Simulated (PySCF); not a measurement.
# C₂H₃N: core binding energies at several levels of theory, part 2 of 3

PySCF 2.14.0. Atoms count from 0.

### Step 8. Core-electron binding energies: TPSS, X2C

What the job is given:

```
{"job": {"kind": "xps", "xc": "TPSS"}, "charge": 0, "multiplicity": 1}
C      2.067937     0.407516    -0.042195
N      0.918666     0.178055    -0.023397
C     -0.460882    -0.097845     0.000344
H     -0.720195    -0.810751    -0.796063
H     -0.745130    -0.533566     0.969436
H     -1.036589     0.826711    -0.152811
```

Method: delta-SCF UKS TPSS, pcX-2 on the ionised atom, pcseg-1 elsewhere, spin-free X2C.

Output:

```text
ground state, core basis on atom 0 (C), 88 functions
  cycle   1  E = -132.77775714  |g| = 2.65e-01
  cycle   2  E = -132.75660113  |g| = 3.90e-01
  cycle   3  E = -132.78805135  |g| = 2.00e-01
  cycle   4  E = -132.79665390  |g| = 2.04e-02
  cycle   5  E = -132.79675420  |g| = 2.75e-03
  cycle   6  E = -132.79675669  |g| = 1.07e-03
  cycle   7  E = -132.79675603  |g| = 3.04e-04
  E(ground) = -132.79677311 Eh
hole in C 1s of atom 0
  cycle   1  E = -121.53096669  |g| = 1.48e+00
  cycle   2  E = -119.01934323  |g| = 2.53e+00
  cycle   3  E = -121.72167209  |g| = 8.08e-01
  cycle   4  E = -121.87044679  |g| = 6.77e-01
  cycle   5  E = -122.02661972  |g| = 2.61e-01
  cycle   6  E = -122.05960581  |g| = 6.70e-02
  cycle   7  E = -122.06145460  |g| = 1.80e-02
  cycle   8  E = -122.06163125  |g| = 5.25e-03
  cycle   9  E = -122.06166621  |g| = 1.98e-03
  cycle  10  E = -122.06167202  |g| = 9.03e-04
  cycle  11  E = -122.06167288  |g| = 3.95e-05
  E(ion) = -122.06171990 Eh   <S^2> = 0.7960   hole on atom = 1.000   binding energy = 292.116 eV
ground state, core basis on atom 1 (N), 88 functions
  cycle   1  E = -132.80728993  |g| = 5.48e-01
  cycle   2  E = -132.80581038  |g| = 9.06e-02
  cycle   3  E = -132.79353437  |g| = 2.54e-01
  cycle   4  E = -132.80750714  |g| = 4.91e-03
  cycle   5  E = -132.80751360  |g| = 6.57e-04
  cycle   6  E = -132.80751399  |g| = 3.76e-04
  E(ground) = -132.80756214 Eh
hole in N 1s of atom 1
  cycle   1  E = -117.19265795  |g| = 1.88e+00
  cycle   2  E = -116.28124875  |g| = 2.28e+00
  cycle   3  E = -117.63575498  |g| = 7.87e-01
  cycle   4  E = -117.81152151  |g| = 3.29e-01
  cycle   5  E = -117.86590613  |g| = 7.79e-02
  cycle   6  E = -117.86906197  |g| = 2.03e-02
  cycle   7  E = -117.86924708  |g| = 3.47e-03
  cycle   8  E = -117.86925486  |g| = 7.46e-04
  cycle   9  E = -117.86925509  |g| = 2.43e-04
  E(ion) = -117.86933478 Eh   <S^2> = 0.7655   hole on atom = 1.000   binding energy = 406.490 eV
ground state, core basis on atom 2 (C), 88 functions
  cycle   1  E = -132.79397574  |g| = 4.28e-01
  cycle   2  E = -132.79288846  |g| = 7.85e-02
  cycle   3  E = -132.78344476  |g| = 2.21e-01
  cycle   4  E = -132.79413451  |g| = 1.50e-02
  cycle   5  E = -132.79418874  |g| = 6.85e-04
  cycle   6  E = -132.79418860  |g| = 1.72e-04
  E(ground) = -132.79420245 Eh
hole in C 1s of atom 2
  cycle   1  E = -121.47664271  |g| = 1.51e+00
  cycle   2  E = -118.98304499  |g| = 2.64e+00
  cycle   3  E = -121.12989153  |g| = 1.37e+00
  cycle   4  E = -121.93369140  |g| = 4.53e-01
  cycle   5  E = -122.00823680  |g| = 1.39e-01
  cycle   6  E = -122.01626848  |g| = 2.79e-02
  cycle   7  E = -122.01672464  |g| = 4.39e-03
  cycle   8  E = -122.01673728  |g| = 8.26e-04
  cycle   9  E = -122.01673857  |g| = 2.81e-04
  E(ion) = -122.01673854 Eh   <S^2> = 0.7620   hole on atom = 1.000   binding energy = 293.270 eV
```

It took 9.3 s on 1 thread of Arm Neoverse N1, shared host; peak memory 0.33 GiB.

Binding energies by hole, beside the orbital energy of the ground state; the difference holds orbital relaxation and, for a density functional, its self-interaction error:

| hole | stands for | environment | ΔSCF (eV) | −ε (eV) | ⟨S²⟩ | measured (eV) |
| --- | --- | --- | --- | --- | --- | --- |
| C1s on C0 | C0 | isocyanide carbon | 292.12 | 272.5 | 0.796 | 292.37 |
| N1s on N1 | N1 | isocyanide nitrogen | 406.49 | 384.8 | 0.766 | 406.67 |
| C1s on C2 | C2 | methyl carbon bonded to N | 293.27 | 274.0 | 0.762 | 293.35 |

Measured: gas; Reference energies for non-relativistic core ionization potentials, arXiv:2604.05920.

### Step 9. Core holes by ΔSCF: HF, X2C

Same as in step 8 but for these lines:

```diff
@@ -1,2 +1,2 @@
-{"job": {"kind": "xps", "xc": "TPSS"}, "charge": 0, "multiplicity": 1}
+{"job": {"kind": "xps", "xc": "HF"}, "charge": 0, "multiplicity": 1}
 C      2.067937     0.407516    -0.042195
```

With the program's defaults for keys left out, this is: delta-SCF UKS HF, pcX-2 on the ionised atom, pcseg-1 elsewhere, spin-free X2C.

Output:

```text
ground state, core basis on atom 0 (C), 88 functions
  cycle   1  E = -131.90587792  |g| = 3.26e-01
  cycle   2  E = -131.93704690  |g| = 1.65e-01
  cycle   3  E = -131.94286501  |g| = 6.28e-02
  cycle   4  E = -131.94400159  |g| = 1.70e-02
  cycle   5  E = -131.94408193  |g| = 3.16e-03
  cycle   6  E = -131.94408682  |g| = 1.06e-03
  cycle   7  E = -131.94408723  |g| = 2.68e-04
  E(ground) = -131.94408723 Eh
hole in C 1s of atom 0
  cycle   1  E = -120.66735615  |g| = 1.45e+00
  cycle   2  E = -120.80570592  |g| = 1.02e+00
  cycle   3  E = -121.13549071  |g| = 3.41e-01
  cycle   4  E = -121.18032486  |g| = 5.97e-02
  cycle   5  E = -121.18304470  |g| = 2.95e-02
  cycle   6  E = -121.18516185  |g| = 2.93e-02
  cycle   7  E = -121.18615428  |g| = 2.96e-02
  cycle   8  E = -121.17539430  |g| = 2.39e-02
  cycle   9  E = -121.16110361  |g| = 3.59e-02
  cycle  10  E = -121.17496300  |g| = 3.42e-02
[... 30 cycles left out ...]
  cycle  41  E = -121.16724120  |g| = 1.93e-02
  cycle  42  E = -121.18488019  |g| = 3.98e-02
  cycle  43  E = -121.17694947  |g| = 3.64e-02
  cycle  44  E = -121.17883865  |g| = 4.09e-02
  cycle  45  E = -121.18213090  |g| = 4.77e-02
  cycle  46  E = -121.17940348  |g| = 4.15e-02
  cycle  47  E = -121.18207191  |g| = 4.85e-02
  cycle  48  E = -121.18258421  |g| = 4.95e-02
  cycle  49  E = -121.18275106  |g| = 4.97e-02
  cycle  50  E = -121.18392097  |g| = 4.78e-02
hole again with damping 0.5
  cycle   1  E = -120.66735615  |g| = 1.45e+00
  cycle   2  E = -120.80570592  |g| = 1.02e+00
  cycle   3  E = -121.17130399  |g| = 1.51e-01
  cycle   4  E = -121.18005112  |g| = 4.99e-02
  cycle   5  E = -121.18145832  |g| = 3.60e-02
  cycle   6  E = -121.18351111  |g| = 2.96e-02
  cycle   7  E = -121.18550493  |g| = 2.95e-02
  cycle   8  E = -121.18654455  |g| = 2.97e-02
  cycle   9  E = -121.17858275  |g| = 2.58e-02
  cycle  10  E = -121.15548579  |g| = 6.28e-02
[... 60 cycles left out ...]
  cycle  71  E = -121.16331938  |g| = 2.32e-02
  cycle  72  E = -121.16134411  |g| = 2.62e-02
  cycle  73  E = -121.16133290  |g| = 2.63e-02
  cycle  74  E = -121.16644173  |g| = 2.00e-02
  cycle  75  E = -121.16528802  |g| = 2.08e-02
  cycle  76  E = -121.17745343  |g| = 2.80e-02
  cycle  77  E = -121.16650354  |g| = 2.18e-02
  cycle  78  E = -121.16654041  |g| = 2.18e-02
  cycle  79  E = -121.16795370  |g| = 2.19e-02
  cycle  80  E = -121.16842676  |g| = 2.17e-02
hole again, all orbitals by overlap
  cycle   1  E = -120.66735615  |g| = 1.45e+00
  cycle   2  E = -120.80570592  |g| = 1.02e+00
  cycle   3  E = -121.17130399  |g| = 1.51e-01
  cycle   4  E = -121.18005112  |g| = 4.99e-02
  cycle   5  E = -121.18145832  |g| = 3.60e-02
  cycle   6  E = -121.18351111  |g| = 2.96e-02
  cycle   7  E = -121.18550493  |g| = 2.95e-02
  cycle   8  E = -121.18654455  |g| = 2.97e-02
  cycle   9  E = -121.17858275  |g| = 2.58e-02
  cycle  10  E = -121.15548579  |g| = 6.28e-02
[... 60 cycles left out ...]
  cycle  71  E = -121.16331938  |g| = 2.32e-02
  cycle  72  E = -121.16134411  |g| = 2.62e-02
  cycle  73  E = -121.16133290  |g| = 2.63e-02
  cycle  74  E = -121.16644173  |g| = 2.00e-02
  cycle  75  E = -121.16528802  |g| = 2.08e-02
  cycle  76  E = -121.17745343  |g| = 2.80e-02
  cycle  77  E = -121.16650354  |g| = 2.18e-02
  cycle  78  E = -121.16654041  |g| = 2.18e-02
  cycle  79  E = -121.16795370  |g| = 2.19e-02
  cycle  80  E = -121.16842676  |g| = 2.17e-02
  E(ion) = -121.16842676 Eh   <S^2> = 0.8977   hole on atom = 1.000   binding energy = 293.221 eV
ground state, core basis on atom 1 (N), 88 functions
  cycle   1  E = -131.95609248  |g| = 3.10e-02
  cycle   2  E = -131.95616076  |g| = 9.19e-03
  cycle   3  E = -131.95617185  |g| = 6.11e-03
  cycle   4  E = -131.95617910  |g| = 3.65e-04
  E(ground) = -131.95617910 Eh
hole in N 1s of atom 1
  cycle   1  E = -116.35295224  |g| = 1.85e+00
  cycle   2  E = -116.70038638  |g| = 1.11e+00
  cycle   3  E = -117.02585317  |g| = 1.56e-01
  cycle   4  E = -117.03498679  |g| = 3.66e-02
  cycle   5  E = -117.03596508  |g| = 1.91e-02
  cycle   6  E = -117.03672849  |g| = 1.10e-02
  cycle   7  E = -117.03708789  |g| = 5.75e-03
  cycle   8  E = -117.03719458  |g| = 1.48e-03
  cycle   9  E = -117.03719975  |g| = 2.89e-04
  E(ion) = -117.03719975 Eh   <S^2> = 0.8090   hole on atom = 1.000   binding energy = 405.966 eV
ground state, core basis on atom 2 (C), 88 functions
  cycle   1  E = -131.94108287  |g| = 2.97e-02
  cycle   2  E = -131.94116517  |g| = 1.32e-02
  cycle   3  E = -131.94119607  |g| = 5.16e-03
  cycle   4  E = -131.94120145  |g| = 6.08e-04
  cycle   5  E = -131.94120157  |g| = 2.21e-04
  E(ground) = -131.94120157 Eh
hole in C 1s of atom 2
  cycle   1  E = -120.63278183  |g| = 1.48e+00
  cycle   2  E = -120.98411076  |g| = 7.25e-01
  cycle   3  E = -121.15628578  |g| = 1.23e-01
  cycle   4  E = -121.16235156  |g| = 4.05e-02
  cycle   5  E = -121.16321435  |g| = 1.70e-02
  cycle   6  E = -121.16361464  |g| = 1.03e-02
  cycle   7  E = -121.16388550  |g| = 3.38e-03
  cycle   8  E = -121.16391627  |g| = 1.42e-03
  cycle   9  E = -121.16392214  |g| = 1.04e-03
  cycle  10  E = -121.16392829  |g| = 4.80e-04
  E(ion) = -121.16392829 Eh   <S^2> = 0.7851   hole on atom = 1.000   binding energy = 293.265 eV
```

Run time: 14 s. Hardware: 1 thread of Arm Neoverse N1, shared host; peak memory 0.33 GiB.

**What went wrong.** The run did not converge. Numbers from the part that failed are no properties of the molecule.

### Step 10. Core holes by ΔSCF: CAM-B3LYP, X2C

Same as in step 9 but for these lines:

```diff
@@ -1,2 +1,2 @@
-{"job": {"kind": "xps", "xc": "HF"}, "charge": 0, "multiplicity": 1}
+{"job": {"kind": "xps", "xc": "CAM-B3LYP"}, "charge": 0, "multiplicity": 1}
 C      2.067937     0.407516    -0.042195
```

Method: delta-SCF UKS CAM-B3LYP, pcX-2 on the ionised atom, pcseg-1 elsewhere, spin-free X2C.

Output:

```text
ground state, core basis on atom 0 (C), 88 functions
  cycle   1  E = -132.69491101  |g| = 1.90e-01
  cycle   2  E = -132.69675623  |g| = 1.96e-01
  cycle   3  E = -132.70461840  |g| = 6.13e-02
  cycle   4  E = -132.70533988  |g| = 1.78e-02
  cycle   5  E = -132.70540510  |g| = 2.14e-03
  cycle   6  E = -132.70540636  |g| = 7.97e-04
  cycle   7  E = -132.70540622  |g| = 1.13e-04
  E(ground) = -132.70544022 Eh
hole in C 1s of atom 0
  cycle   1  E = -121.43296658  |g| = 1.47e+00
  cycle   2  E = -120.63021307  |g| = 1.86e+00
  cycle   3  E = -121.77306150  |g| = 6.66e-01
  cycle   4  E = -121.93812493  |g| = 1.93e-01
  cycle   5  E = -121.95250991  |g| = 3.55e-02
  cycle   6  E = -121.95331274  |g| = 1.32e-02
  cycle   7  E = -121.95354177  |g| = 7.29e-03
  cycle   8  E = -121.95382027  |g| = 3.90e-03
  cycle   9  E = -121.95392211  |g| = 6.28e-04
  cycle  10  E = -121.95392339  |g| = 1.50e-04
  E(ion) = -121.95395868 Eh   <S^2> = 0.8046   hole on atom = 1.000   binding energy = 292.563 eV
ground state, core basis on atom 1 (N), 88 functions
  cycle   1  E = -132.71552157  |g| = 5.78e-02
  cycle   2  E = -132.71547576  |g| = 2.56e-02
  cycle   3  E = -132.71546090  |g| = 2.67e-02
  cycle   4  E = -132.71559695  |g| = 1.57e-03
  cycle   5  E = -132.71559762  |g| = 1.61e-04
  E(ground) = -132.71563414 Eh
hole in N 1s of atom 1
  cycle   1  E = -117.10054485  |g| = 1.87e+00
  cycle   2  E = -116.83999737  |g| = 1.82e+00
  cycle   3  E = -117.72102231  |g| = 3.86e-01
  cycle   4  E = -117.76757084  |g| = 1.14e-01
  cycle   5  E = -117.77314767  |g| = 1.54e-02
  cycle   6  E = -117.77328412  |g| = 5.24e-03
  cycle   7  E = -117.77331853  |g| = 2.21e-03
  cycle   8  E = -117.77333212  |g| = 6.88e-04
  cycle   9  E = -117.77333358  |g| = 2.42e-04
  E(ion) = -117.77338553 Eh   <S^2> = 0.7653   hole on atom = 1.000   binding energy = 406.599 eV
ground state, core basis on atom 2 (C), 88 functions
  cycle   1  E = -132.70199523  |g| = 4.80e-02
  cycle   2  E = -132.70194752  |g| = 2.71e-02
  cycle   3  E = -132.70199966  |g| = 2.14e-02
  cycle   4  E = -132.70209080  |g| = 3.01e-03
  cycle   5  E = -132.70209292  |g| = 1.93e-04
  E(ground) = -132.70212842 Eh
hole in C 1s of atom 2
  cycle   1  E = -121.38961389  |g| = 1.50e+00
  cycle   2  E = -121.18288338  |g| = 1.46e+00
  cycle   3  E = -121.87148547  |g| = 3.41e-01
  cycle   4  E = -121.90296661  |g| = 2.14e-01
  cycle   5  E = -121.92168528  |g| = 2.62e-02
  cycle   6  E = -121.92202968  |g| = 6.08e-03
  cycle   7  E = -121.92206412  |g| = 1.93e-03
  cycle   8  E = -121.92207092  |g| = 5.23e-04
  cycle   9  E = -121.92207126  |g| = 1.69e-04
  E(ion) = -121.92210529 Eh   <S^2> = 0.7602   hole on atom = 1.000   binding energy = 293.339 eV
```

It took 9.8 s on 1 thread of Arm Neoverse N1, shared host; peak memory 0.37 GiB.

Binding energies by hole, beside the orbital energy of the ground state; the difference holds orbital relaxation and, for a density functional, its self-interaction error:

| hole | stands for | environment | ΔSCF (eV) | −ε (eV) | ⟨S²⟩ | measured (eV) |
| --- | --- | --- | --- | --- | --- | --- |
| C1s on C0 | C0 | isocyanide carbon | 292.56 | 279.9 | 0.805 | 292.37 |
| N1s on N1 | N1 | isocyanide nitrogen | 406.60 | 392.7 | 0.765 | 406.67 |
| C1s on C2 | C2 | methyl carbon bonded to N | 293.34 | 281.0 | 0.760 | 293.35 |

Measured: gas; Reference energies for non-relativistic core ionization potentials, arXiv:2604.05920.

### Step 11. X-ray photoelectron lines: SCAN, X2C

Same as in step 10 but for these lines:

```diff
@@ -1,2 +1,2 @@
-{"job": {"kind": "xps", "xc": "CAM-B3LYP"}, "charge": 0, "multiplicity": 1}
+{"job": {"kind": "xps", "basis": "pcX-1"}, "charge": 0, "multiplicity": 1}
 C      2.067937     0.407516    -0.042195
```

With the program's defaults for keys left out, this is: delta-SCF UKS SCAN, pcX-1 on the ionised atom, pcseg-1 elsewhere, spin-free X2C.

Output:

```text
ground state, core basis on atom 0 (C), 67 functions
  cycle   1  E = -132.65734981  |g| = 2.40e-01
  cycle   2  E = -132.65595617  |g| = 2.51e-01
  cycle   3  E = -132.66805042  |g| = 1.51e-01
  cycle   4  E = -132.67303646  |g| = 2.42e-02
  cycle   5  E = -132.67317644  |g| = 2.94e-03
  cycle   6  E = -132.67317840  |g| = 1.14e-03
  cycle   7  E = -132.67317750  |g| = 2.87e-04
  E(ground) = -132.67963257 Eh
hole in C 1s of atom 0
  cycle   1  E = -121.41259274  |g| = 1.46e+00
  cycle   2  E = -119.23011810  |g| = 2.34e+00
  cycle   3  E = -121.57453753  |g| = 8.29e-01
  cycle   4  E = -121.79916722  |g| = 5.69e-01
  cycle   5  E = -121.91000869  |g| = 2.18e-01
  cycle   6  E = -121.93427970  |g| = 6.87e-02
  cycle   7  E = -121.93638198  |g| = 2.02e-02
  cycle   8  E = -121.93679398  |g| = 7.36e-03
  cycle   9  E = -121.93697991  |g| = 3.74e-03
  cycle  10  E = -121.93703923  |g| = 7.98e-04
  cycle  11  E = -121.93704098  |g| = 3.12e-04
  E(ion) = -121.94250163 Eh   <S^2> = 0.8566   hole on atom = 1.000   binding energy = 292.172 eV
ground state, core basis on atom 1 (N), 67 functions
  cycle   1  E = -132.67942684  |g| = 5.74e-02
  cycle   2  E = -132.67562160  |g| = 1.42e-01
  cycle   3  E = -132.68005569  |g| = 6.28e-03
  cycle   4  E = -132.68006326  |g| = 3.23e-03
  cycle   5  E = -132.68006528  |g| = 4.01e-04
  E(ground) = -132.68466403 Eh
hole in N 1s of atom 1
  cycle   1  E = -117.06267134  |g| = 1.86e+00
  cycle   2  E = -116.37141213  |g| = 2.07e+00
  cycle   3  E = -117.50876953  |g| = 7.73e-01
  cycle   4  E = -117.69674368  |g| = 2.65e-01
  cycle   5  E = -117.73322842  |g| = 6.68e-02
  cycle   6  E = -117.73563813  |g| = 1.90e-02
  cycle   7  E = -117.73582356  |g| = 4.13e-03
  cycle   8  E = -117.73584202  |g| = 1.76e-03
  cycle   9  E = -117.73584737  |g| = 6.71e-04
  cycle  10  E = -117.73584720  |g| = 1.63e-04
  E(ion) = -117.73952382 Eh   <S^2> = 0.7767   hole on atom = 1.000   binding energy = 406.678 eV
ground state, core basis on atom 2 (C), 67 functions
  cycle   1  E = -132.67652463  |g| = 4.23e-02
  cycle   2  E = -132.67553407  |g| = 7.81e-02
  cycle   3  E = -132.67680217  |g| = 1.97e-02
  cycle   4  E = -132.67689067  |g| = 4.45e-03
  cycle   5  E = -132.67689555  |g| = 4.71e-04
  E(ground) = -132.68259994 Eh
hole in C 1s of atom 2
  cycle   1  E = -121.36085966  |g| = 1.49e+00
  cycle   2  E = -119.35434901  |g| = 2.41e+00
  cycle   3  E = -121.17618919  |g| = 1.23e+00
  cycle   4  E = -121.83004592  |g| = 4.05e-01
  cycle   5  E = -121.89091745  |g| = 1.22e-01
  cycle   6  E = -121.89688948  |g| = 2.36e-02
  cycle   7  E = -121.89722257  |g| = 3.74e-03
  cycle   8  E = -121.89723747  |g| = 1.39e-03
  cycle   9  E = -121.89724071  |g| = 7.14e-04
  cycle  10  E = -121.89724251  |g| = 3.73e-04
  E(ion) = -121.90207462 Eh   <S^2> = 0.7678   hole on atom = 1.000   binding energy = 293.353 eV
```

It took 6.6 s on 1 thread of Arm Neoverse N1, shared host; peak memory 0.37 GiB.

Binding energies by hole, beside the orbital energy of the ground state; the difference holds orbital relaxation and, for a density functional, its self-interaction error:

| hole | stands for | environment | ΔSCF (eV) | −ε (eV) | ⟨S²⟩ | measured (eV) |
| --- | --- | --- | --- | --- | --- | --- |
| C1s on C0 | C0 | isocyanide carbon | 292.17 (doubtful) | 274.0 | 0.857 | 292.37 |
| N1s on N1 | N1 | isocyanide nitrogen | 406.68 | 386.8 | 0.777 | 406.67 |
| C1s on C2 | C2 | methyl carbon bonded to N | 293.35 | 275.6 | 0.768 | 293.35 |

Measured: gas; Reference energies for non-relativistic core ionization potentials, arXiv:2604.05920.

Doubtful: the ion did not converge, its hole moved, or its ⟨S²⟩ is well above 0.75.

### Step 12. Core-electron binding energies: SCAN, X2C

Same as in step 11 but for these lines:

```diff
@@ -1,2 +1,2 @@
-{"job": {"kind": "xps", "basis": "pcX-1"}, "charge": 0, "multiplicity": 1}
+{"job": {"kind": "xps", "basis": "cc-pCVTZ"}, "charge": 0, "multiplicity": 1}
 C      2.067937     0.407516    -0.042195
```

Level: delta-SCF UKS SCAN, cc-pCVTZ on the ionised atom, pcseg-1 elsewhere, spin-free X2C.

Output:

```text
ground state, core basis on atom 0 (C), 86 functions
  cycle   1  E = -132.68035344  |g| = 2.51e-01
  cycle   2  E = -132.67618790  |g| = 2.81e-01
  cycle   3  E = -132.69147075  |g| = 1.66e-01
  cycle   4  E = -132.69747405  |g| = 2.63e-02
  cycle   5  E = -132.69763443  |g| = 2.38e-03
  cycle   6  E = -132.69763656  |g| = 4.62e-04
  E(ground) = -132.70431963 Eh
hole in C 1s of atom 0
  cycle   1  E = -121.42401508  |g| = 1.46e+00
  cycle   2  E = -119.20815137  |g| = 2.37e+00
  cycle   3  E = -121.60582017  |g| = 8.18e-01
  cycle   4  E = -121.81243860  |g| = 5.84e-01
  cycle   5  E = -121.92967203  |g| = 2.19e-01
  cycle   6  E = -121.95417800  |g| = 7.09e-02
  cycle   7  E = -121.95641623  |g| = 2.05e-02
  cycle   8  E = -121.95683749  |g| = 7.68e-03
  cycle   9  E = -121.95703077  |g| = 4.06e-03
  cycle  10  E = -121.95709421  |g| = 9.27e-04
  cycle  11  E = -121.95709532  |g| = 2.39e-04
  E(ion) = -121.96264585 Eh   <S^2> = 0.8589   hole on atom = 1.000   binding energy = 292.296 eV
ground state, core basis on atom 1 (N), 86 functions
  cycle   1  E = -132.70974903  |g| = 3.09e-02
  cycle   2  E = -132.70898106  |g| = 6.43e-02
  cycle   3  E = -132.70993887  |g| = 1.24e-02
  cycle   4  E = -132.70997172  |g| = 1.79e-03
  cycle   5  E = -132.70997350  |g| = 2.15e-04
  E(ground) = -132.71462980 Eh
hole in N 1s of atom 1
  cycle   1  E = -117.08910280  |g| = 1.86e+00
  cycle   2  E = -116.38292225  |g| = 2.09e+00
  cycle   3  E = -117.54429275  |g| = 7.63e-01
  cycle   4  E = -117.72457796  |g| = 2.74e-01
  cycle   5  E = -117.76285526  |g| = 6.78e-02
  cycle   6  E = -117.76531968  |g| = 1.84e-02
  cycle   7  E = -117.76549959  |g| = 4.63e-03
  cycle   8  E = -117.76552190  |g| = 1.94e-03
  cycle   9  E = -117.76552776  |g| = 7.84e-04
  cycle  10  E = -117.76552785  |g| = 1.88e-04
  E(ion) = -117.76916214 Eh   <S^2> = 0.7789   hole on atom = 1.000   binding energy = 406.687 eV
ground state, core basis on atom 2 (C), 86 functions
  cycle   1  E = -132.69642563  |g| = 1.19e-02
  cycle   2  E = -132.69640999  |g| = 1.30e-02
  cycle   3  E = -132.69643807  |g| = 7.63e-03
  cycle   4  E = -132.69644979  |g| = 3.16e-03
  cycle   5  E = -132.69645194  |g| = 3.31e-04
  E(ground) = -132.70224439 Eh
hole in C 1s of atom 2
  cycle   1  E = -121.37749854  |g| = 1.49e+00
  cycle   2  E = -119.32247129  |g| = 2.44e+00
  cycle   3  E = -121.20012650  |g| = 1.23e+00
  cycle   4  E = -121.84518928  |g| = 4.13e-01
  cycle   5  E = -121.90893746  |g| = 1.24e-01
  cycle   6  E = -121.91517166  |g| = 2.46e-02
  cycle   7  E = -121.91552732  |g| = 4.11e-03
  cycle   8  E = -121.91554340  |g| = 1.53e-03
  cycle   9  E = -121.91554796  |g| = 7.51e-04
  cycle  10  E = -121.91554848  |g| = 3.86e-04
  E(ion) = -121.92033590 Eh   <S^2> = 0.7682   hole on atom = 1.000   binding energy = 293.391 eV
```

It took 8.4 s on 1 thread of Arm Neoverse N1, shared host; peak memory 0.37 GiB.

Binding energies by hole, beside the orbital energy of the ground state; the difference holds orbital relaxation and, for a density functional, its self-interaction error:

| hole | stands for | environment | ΔSCF (eV) | −ε (eV) | ⟨S²⟩ | measured (eV) |
| --- | --- | --- | --- | --- | --- | --- |
| C1s on C0 | C0 | isocyanide carbon | 292.30 (doubtful) | 274.4 | 0.859 | 292.37 |
| N1s on N1 | N1 | isocyanide nitrogen | 406.69 | 386.9 | 0.779 | 406.67 |
| C1s on C2 | C2 | methyl carbon bonded to N | 293.39 | 275.7 | 0.768 | 293.35 |

Measured: gas; Reference energies for non-relativistic core ionization potentials, arXiv:2604.05920.

Doubtful: the ion did not converge, its hole moved, or its ⟨S²⟩ is well above 0.75.

(Part 2 of 3 ends here.)
